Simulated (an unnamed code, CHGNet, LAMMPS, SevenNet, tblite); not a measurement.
**Cohesive energy of zinc-blende ZnSe: levels of theory against measurement**

Reference value: 2.67 eV/atom (measured, zero-point energy (9/8 kB θD) added and atomic spin-orbit splittings removed, spin-orbit-averaged atoms; as tabulated in Albrecht et al. (1997), arXiv:cond-mat/9706128).

| level (code) | value (eV/atom) | cell (Å³/atom) | error (eV/atom) |
|---|---|---|---|
| Stillinger–Weber CdTeZnSeHgS0.sw (LAMMPS) | 2.69 | 22.77 | +0.02 |
| GFN1-xTB (tblite) | 2.80 | 25.26 | +0.13 |
| GFN2-xTB (tblite) | 2.72 | 25.55 | +0.05 |
| CHGNet 0.3.0 (CHGNet) | 2.68 | 23.67 | +0.01 |
| SevenNet-0 (SevenNet) | 2.67 | 23.65 | 0.00 |
| LDA (unnamed code) | 3.37 | 21.57 | +0.70 |
| PBE (unnamed code) | 2.58 | 23.55 | -0.09 |
| PBEsol (unnamed code) | 2.97 | 22.35 | +0.30 |
| r²SCAN (unnamed code) | 2.85 | 22.73 | +0.18 |
| HSE06 (unnamed code) | 2.66 | 23.16 | -0.01 |
| PBE0 (unnamed code) | 2.66 | 23.09 | -0.01 |

Leaving aside Stillinger–Weber CdTeZnSeHgS0.sw, GFN1-xTB, GFN2-xTB, CHGNet 0.3.0, SevenNet-0, which can be fitted to such values or carry a doubt: Nearest, and too close to rank with a margin of 0.04 eV/atom (twice that across the reference) picked here for doubts on the reference and the settings: HSE06 (-0.01 eV/atom), PBE0 (-0.01 eV/atom). Farthest off: LDA (+0.70 eV/atom). Within 0.5 eV/atom: PBE, PBEsol, r²SCAN, HSE06, PBE0. The least costly first-principles kind among them: DFT without exact exchange (PBE, PBEsol, r²SCAN).

Stillinger–Weber CdTeZnSeHgS0.sw: the potential file covers more elements than this solid holds. GFN1-xTB, GFN2-xTB: the free atoms are run in the same model without spin, and the energies are free energies with Fermi filling at 1000 K, so the electronic entropy of the open-shell Se atom lowers the cohesive energy by an amount that can rival the errors shown. GFN1-xTB, GFN2-xTB: the method was fitted mainly to molecules. GFN1-xTB, GFN2-xTB: the run uses a supercell at the zone centre in place of a k mesh. CHGNet 0.3.0, SevenNet-0: free atoms can lie outside what these potentials were trained on. CHGNet 0.3.0: the energies of CHGNet 0.3.0 hold corrections fitted to measured formation enthalpies. Each level is taken at its own relaxed cell. Cutoffs and k meshes differ between the levels. The unnamed code's density-functional and Hartree–Fock values are scalar-relativistic unless marked +SOC, with PAW data made under PBE.

Empirical potentials (Stillinger–Weber CdTeZnSeHgS0.sw) are fitted to chosen data, which need not cover the solid at hand: agreement can be built in, and what lay outside the fit can be far off. Machine-learned potentials (CHGNet 0.3.0, SevenNet-0) are trained on DFT data, which may include these solids.

Differences are worked out from the printed values.

The unnamed code is a program for electronic structure.
